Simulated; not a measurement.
Chalcopyrite AgAlS2 was calculated with r²SCAN+rVV10 (plane waves, PAW).

Settings: plane-wave cutoff 560 eV, 8×8×8 k mesh, Fermi–Dirac smearing 0.01 eV, no spin polarisation, scalar-relativistic PAW data made under PBE.

Cell (relaxed at this level):

```
AgAlS2
1.0
   -2.85422     2.85422     5.14634
    2.85422    -2.85422     5.14634
    2.85422     2.85422    -5.14634
Al Ag S
2 2 4
Direct
  0.50000   0.50000   0.00000
  0.25000   0.75000   0.50000
  0.75000   0.25000   0.50000
  0.00000   0.00000   0.00000
  0.87500   0.83111   0.45611
  0.16889   0.62500   0.04389
  0.37500   0.41889   0.54389
  0.58111   0.12500   0.95611
```

**Question.** What does this level give for the band gap?

**Answer.** 
band gap: 2.51 eV (on the SCF k mesh)

Measured, for comparison: band gap 3.6 eV (temperature not stated, not corrected to a static lattice, direct or pseudo-direct at Γ; as tabulated in Ghosh et al. (2024), arXiv:2401.16805).

Spin–orbit coupling is not included.

Computed values are for the static lattice.

The result took around 12 core-minutes (rough).

The program is a first-principles code.
